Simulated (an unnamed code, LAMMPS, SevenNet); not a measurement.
Wurtzite ZnO, lattice parameter c

Reference value: 5.204 Å (measured, 4 K, zero-point motion not removed; as tabulated in arXiv:1206.3780).

What do ionic model binks1994, SevenNet-0, PBE, PBE-D3(BJ), PBE0 give, and how far is each from the reference?


```
level (code)                                 value (Å)  difference (%)
-------------------------------------------  ---------  --------------
ionic model binks1994 (shell model, LAMMPS)      5.138           -1.27
SevenNet-0                                       5.300           +1.84
PBE (unnamed code)                                     5.293           +1.71
PBE-D3(BJ) (unnamed code)                              5.256           +1.00
PBE0 (unnamed code)                                    5.220           +0.31
```

Leaving aside ionic model binks1994 (such potentials are often fitted to it): Of the ranked levels PBE0 (+0.31 %) comes nearest. Once the reference is moved by up to 0.50 % (a margin picked here for doubts on the reference and the settings, and for temperature and zero-point motion) and values within 0.17 % count as equal, the farthest can be SevenNet-0 (+1.84 %) or PBE (+1.71 %). Within 4 %: SevenNet-0, PBE, PBE-D3(BJ), PBE0.

The reference isn't brought to a static lattice, while the calculations are for one, so the differences are not the levels' errors alone.  Cutoffs and k meshes differ between the levels. The unnamed code's density-functional and Hartree–Fock values are scalar-relativistic unless marked +SOC, with PAW data made under PBE.

Empirical potentials (ionic model binks1994) are fitted to chosen data: where that held the value shown, agreement is built in, and what lay outside the fit can be far off. Machine-learned potentials (SevenNet-0) are trained on DFT data: a solid inside that data is no test of them.

Differences are worked out from the printed values.

The unnamed code is a program for electronic structure.
